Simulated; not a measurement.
**Zinc-blende CdS (metastable phase): properties by level of theory**

Reference values: lattice constant a 5.832 Å (measured, room temperature, no zero-point or thermal correction, our sources range from 5.818 to 5.832; as tabulated in arXiv:1206.3780); cohesive energy 2.87 eV/atom (measured, zero-point energy (9/8 kB θD) added and atomic spin-orbit splittings removed, spin-orbit-averaged atoms; as tabulated in Albrecht et al. (1997), arXiv:cond-mat/9706128); band gap 2.48 eV (measured, 4 K, zero-point motion not removed, our sources range from 2.48 to 2.55; as tabulated in arXiv:1206.3780).

| level (code) | lattice parameter a (Å) | bulk modulus (GPa) | cohesive energy (eV/atom) | band gap (eV) |
|---|---|---|---|---|
| LDA | 5.757 | 68.0 | ? | 0.88 |
| revPBE | 5.985 | 48.6 | ? | 1.11 |
| PBE-D3(BJ) | 5.853 | 58.9 | 2.86 | 1.12 |
| r²SCAN | ? | 60.5 | ? | 1.61 |
| r²SCAN-D4 | 5.856 | 62.4 | ? | ? |

Question: Fill in the missing entries.

Answer: 
- LDA, cohesive energy (eV/atom): 3.33
- revPBE, cohesive energy (eV/atom): 2.26
- r²SCAN, lattice parameter a (Å): 5.878
- r²SCAN, cohesive energy (eV/atom): 2.82
- r²SCAN-D4, cohesive energy (eV/atom): 2.94
- r²SCAN-D4, band gap (eV): 1.57

Differences from the reference values (errors of the level alone only where the reference is corrected to a static lattice):

| level | lattice constant a (%) | cohesive energy (eV/atom) | band gap (eV) |
|---|---|---|---|
| LDA | -1.29 | +0.46 | -1.60 |
| revPBE | +2.62 | -0.61 | -1.37 |
| PBE-D3(BJ) | +0.36 | -0.01 | -1.36 |
| r²SCAN | +0.79 | -0.05 | -0.87 |
| r²SCAN-D4 | +0.41 | +0.07 | -0.91 |

Nearest: lattice constant a, not ranked (reference at room or unstated temperature); cohesive energy, not ranked (one source); band gap, r²SCAN or r²SCAN-D4.

Computed values are for a static lattice. Levels without +SOC have no spin–orbit coupling; where heavier elements are present it shifts gaps, mostly down, and can invert bands.  Values are at the level's own relaxed cell, except the band gaps of LDA and r²SCAN, which are at a measured cell (a = 5.818 Å for LDA). D4 does not change the bands at a fixed cell, so the gaps of r²SCAN and r²SCAN-D4 differ only because their cells do. Cutoffs differ between the levels. The program's density-functional and Hartree–Fock values are scalar-relativistic unless marked +SOC, with PAW data made under PBE.

The program's density-functional and Hartree–Fock values are scalar-relativistic unless marked +SOC, with PAW data made under PBE.

Differences are worked out from the printed values.

Free atoms are spin-polarised, in the lowest state found; at levels without +SOC their spin–orbit coupling is left out.
